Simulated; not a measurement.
Chalcopyrite AgAlS2, treated with PBE (plane waves, PAW).

Settings: plane-wave cutoff 520 eV, 8×8×8 k mesh, Fermi–Dirac smearing 0.01 eV, no spin polarisation, scalar-relativistic PAW data made under PBE.

Shape and atoms are relaxed at each volume.

The direct gap at Γ against volume; x = 100 ln(V/21.658 Å³). One gap is withheld.

```tsv
V (Å³/atom)	x	gap (eV)
20.792	-4.08	1.996
21.225	-2.02	1.930
21.658	0.00	1.867
22.091	1.98	1.807
22.525	3.93	?
```

Fit a straight line to the rows shown, give the volume deformation potential and predict the withheld gap.

Means of the 4 rows: x̄ = -1.030, ȳ = 1.9000 eV. Σ(x − x̄)(y − ȳ) = -0.6364 and Σ(x − x̄)² = 20.404, so the slope is -0.0312 eV per unit of x, and dE_g/d ln V = -3.1 eV. At x = 3.93: 1.9000 + (-0.0312) × (3.93 − (-1.030)) = 1.745 eV. The run gives 1.752 eV, 0.007 eV above the line, as the curve bends the same way over all rows.

Measured, for comparison: band gap 3.6 eV (temperature not stated, not corrected to a static lattice, direct or pseudo-direct at Γ; as tabulated in Ghosh et al. (2024), arXiv:2401.16805).

Spin–orbit coupling is not included.

The program is a code for electronic structure.
